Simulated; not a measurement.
ZnTe (zinc blende, space group No. 216), the unnamed program at the PBE level (PAW), all energies at zero smearing, with the estimated change up to a 700 eV cutoff added, with one set of potentials and settings (totals compare only within such a set). Cell of 2 atoms (1 Te, 1 Zn): -10299.928 eV.

| element | reference phase | E (eV/atom) |
|---|---|---|
| Te | P3_221, 3 atoms in the cell | -6979.9590 |
| Zn | C2/m, 3 atoms in the cell | -3319.0295 |

Formation energy per atom, worked out: (-10299.928 − 1×(-6979.9590) − 1×(-3319.0295))/2 = -0.470 eV/atom (-45 kJ per mol of atoms), at 0 K, without zero-point energy or fitted corrections.

Measured, for comparison: ΔH_f (eV/atom) -0.61 [room temperature; 298 K; as given in Yubo Zhang, Daniil A. Kitchaev, Julia Yang et al., npj Computational Materials (2018), doi:10.1038/s41524-018-0065-z] against -0.47. The calculation is for a static lattice.

Space group F-43m (zinc blende). The cell was relaxed with PBE under the symmetry of its start; of distortions, only those at the zone centre were tested. The references are the lowest solids computed at this level, not always the standard phases. Spin–orbit coupling is left out wherever it is not named.

Potentials: the later of the program's two PAW sets.
